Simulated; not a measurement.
Results of r²SCAN+SOC (plane waves, PAW) for rutile SnO2.

Numerical settings: plane-wave cutoff 600 eV, 6×6×8 k mesh (along the axes of the cell as run), PAW data made under PBE.

Computed at the level's own relaxed cell.

Elastic tensor (GPa, Voigt notation, ions relaxed):

```
  254.1   174.5   152.0     0.0     0.0     0.0
  174.5   254.1   152.0     0.0     0.0     0.0
  152.0   152.0   437.8     0.0     0.0     0.0
    0.0     0.0     0.0    99.4     0.0     0.0
    0.0     0.0     0.0     0.0    99.4     0.0
    0.0     0.0     0.0     0.0     0.0   204.6
```

Work out the Voigt, Reuss and Hill averages of the bulk and shear moduli, Young's modulus and Poisson's ratio from the printed constants.

K_V = [C11 + C22 + C33 + 2(C12 + C13 + C23)]/9 = [946.0 + 2 × 478.5]/9 = 211.4 GPa. G_V = [946.0 − 478.5 + 3 × 403.4]/15 = 111.8 GPa. From the compliances S = C⁻¹, K_R = 203.2 and G_R = 84.6 GPa. Hill means: K = 207.3, G = 98.2 GPa. E = 9KG/(3K + G) = 254 GPa, ν = (3K − 2G)/(6K + 2G) = 0.30, K/G = 2.11.

Measured, for comparison: elastic constant C11 262 GPa, elastic constant C12 177 GPa, elastic constant C44 103 GPa, elastic constant C33 450 GPa, elastic constant C13 156 GPa, elastic constant C66 207 GPa (temperature not stated, no zero-point or thermal correction; as tabulated in Oses et al. (2018), arXiv:1811.08464). Computed (rounded) less measured: elastic constant C11 -3 %, elastic constant C12 -1 %, elastic constant C44 -3 %, elastic constant C33 -3 %, elastic constant C13 -3 %, elastic constant C66 -1.0 %.

Static lattice: no zero-point or thermal effects.

The program is an electronic-structure code.
